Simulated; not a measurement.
**Property card for Mo**

Mo:
```
Mo
1.0
   -1.57522     1.57522     1.57522
    1.57522    -1.57522     1.57522
    1.57522     1.57522    -1.57522
Mo
1
Direct
  0.00000   0.00000   0.00000
```

Space group Im-3m (No. 229), bcc (W type); conventional cell a = 3.1504 Å, b = 3.1504 Å, c = 3.1504 Å, α = 90.00°, β = 90.00°, γ = 90.00°.

Method: DFT-r²SCAN with PAW potentials. Structure relaxed to zero pressure with the same functional. Other levels are named where they apply.

### Cell and energy

```json
{
  "volume_per_atom": "15.63 Å³",
  "density": "10.19 g/cm³"
}
```

### Electronic structure

```json
{
 "electronic_character": "metallic (no gap)",
 "Density of states at the Fermi level": "0.55 states/eV per atom (mean over ±0.08 eV)",
 "Gap with spin–orbit coupling": "none (metallic)"
}
```

### Mechanics

```json
{
  "Bulk modulus (Birch–Murnaghan fit)": "271 GPa",
  "Pressure derivative B′": "4.2",
  "Elastic constants (relaxed ions, GPa)": "C11 = 493, C12 = 162, C44 = 106",
  "mechanical_stability": "stable (all eigenvalues of C positive)",
  "hill_bulk_and_shear_moduli": "272 and 127 GPa",
  "Young's modulus": "329 GPa",
  "Poisson's ratio": "0.30",
  "debye_temperature_from_the_elastic_constants": "469 K"
}
```

Measured values beside these (the calculation is for a static lattice, so differences also hold thermal and zero-point effects unless the basis says static lattice):

| quantity | measured | r²SCAN | basis and source |
|---|---|---|---|
| a (Å) | 3.141 | 3.150 | static lattice; 0 K; static lattice: zero-point anharmonic expansion removed; as given in Daniel Mejia-Rodriguez, S. B. Trickey, Physical review. B. (2018), arXiv:1807.09216 |
| B₀ (GPa) | 265 | 271 | static lattice; 0 K; zero-point energy and finite temperature contributions removed; as given in Vázquez-Parga, Fernández-Martínez, Viñes, J. Chem. Theory Comput. (2023), doi:10.1021/acs.jctc.3c00612 |
| C11 (GPa) | 478 | 493 | 0 K or low temperature; 0 K; as given in X. Gong, A. Dal Corso, The Journal of Chemical Physics (2024), arXiv:2406.16634 |
| C12 (GPa) | 160 | 162 | 0 K or low temperature; 0 K; as given in X. Gong, A. Dal Corso, The Journal of Chemical Physics (2024), arXiv:2406.16634 |
| C44 (GPa) | 112 | 106 | 0 K or low temperature; 0 K; as given in X. Gong, A. Dal Corso, The Journal of Chemical Physics (2024), arXiv:2406.16634 |

The cell was relaxed with r²SCAN under the symmetry of its start. The run is not spin-polarised. As this level gives no gap, shear constants depend on the k-mesh and smearing (Fermi–Dirac, 0.1 eV here). Scalar-relativistic: spin–orbit coupling is off unless named, which matters more the heavier the elements.

Potentials: the later of the program's two PAW sets.
